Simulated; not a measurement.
## Computed properties of Mo

Mo:
```cif
data_Mo2
_chemical_formula_sum 'Mo2'
_space_group_name_H-M_alt 'Im-3m'
_space_group_IT_number 229
_space_group_name_Hall '-I 4 2 3'
_cell_length_a 3.14373
_cell_length_b 3.14373
_cell_length_c 3.14373
_cell_angle_alpha 90.000
_cell_angle_beta 90.000
_cell_angle_gamma 90.000
loop_
_atom_site_label
_atom_site_type_symbol
_atom_site_symmetry_multiplicity
_atom_site_Wyckoff_symbol
_atom_site_fract_x
_atom_site_fract_y
_atom_site_fract_z
_atom_site_occupancy
Mo1 Mo 2 a 0.00000 0.00000 0.00000 1
```
(The calculation used a cell of 1 atom; values per cell refer to that cell.)

Space group Im-3m (No. 229), bcc (W type); conventional cell a = b = c = 3.144 Å, α = β = γ = 90.00°.

Method: the unnamed program at the r²SCAN+D4 level (PAW). Structure relaxed to zero pressure with the same functional. Other levels are named where they apply.

**Cell and energy**

```json
{
  "volume_per_atom": "15.53 Å³",
  "density": "10.26 g/cm³"
}
```

**Electronic structure**

```json
{
 "electronic_character": "metallic (no gap)",
 "Density of states at the Fermi level": "0.55 states/eV per atom (mean over ±0.08 eV)"
}
```

**Mechanics**

```json
{
 "Bulk modulus (Birch–Murnaghan fit)": "2760 kbar",
 "Pressure derivative B′": "4.2",
 "Elastic constants (relaxed ions, GPa)": "C11 = 501, C12 = 165, C44 = 108",
 "mechanical_stability": "stable (all eigenvalues of C positive)",
 "hill_bulk_and_shear_moduli": "277 and 129 GPa",
 "Young's modulus": "335 GPa",
 "Poisson's ratio": "0.30",
 "debye_temperature_from_the_elastic_constants": "473 K"
}
```

Measured values beside these (the calculation is for a static lattice, so differences also hold thermal and zero-point effects unless the basis says static lattice):

| quantity | measured | r²SCAN+D4 | basis and source |
|---|---|---|---|
| a (Å) | 3.141 | 3.144 | static lattice; 0 K; static lattice: zero-point anharmonic expansion removed; as given in Daniel Mejia-Rodriguez, S. B. Trickey, Physical review. B. (2018), arXiv:1807.09216 |
| B₀ (GPa) | 265 | 276 | static lattice; 0 K; zero-point energy and finite temperature contributions removed; as given in Vázquez-Parga, Fernández-Martínez, Viñes, J. Chem. Theory Comput. (2023), doi:10.1021/acs.jctc.3c00612 |
| C11 (GPa) | 478 | 501 | 0 K or low temperature; 0 K; as given in X. Gong, A. Dal Corso, The Journal of Chemical Physics (2024), arXiv:2406.16634 |
| C12 (GPa) | 160 | 165 | 0 K or low temperature; 0 K; as given in X. Gong, A. Dal Corso, The Journal of Chemical Physics (2024), arXiv:2406.16634 |
| C44 (GPa) | 112 | 108 | 0 K or low temperature; 0 K; as given in X. Gong, A. Dal Corso, The Journal of Chemical Physics (2024), arXiv:2406.16634 |

The r²SCAN+D4 relaxation kept the symmetry of its start. No spin polarisation was allowed. The pairwise dispersion correction was not fitted to metals. As this level gives no gap, shear constants depend on the k-mesh and smearing (Fermi–Dirac, 0.1 eV here). Scalar-relativistic: spin–orbit coupling is off unless named, which matters more the heavier the elements.

Potentials: the later of the program's two PAW sets.
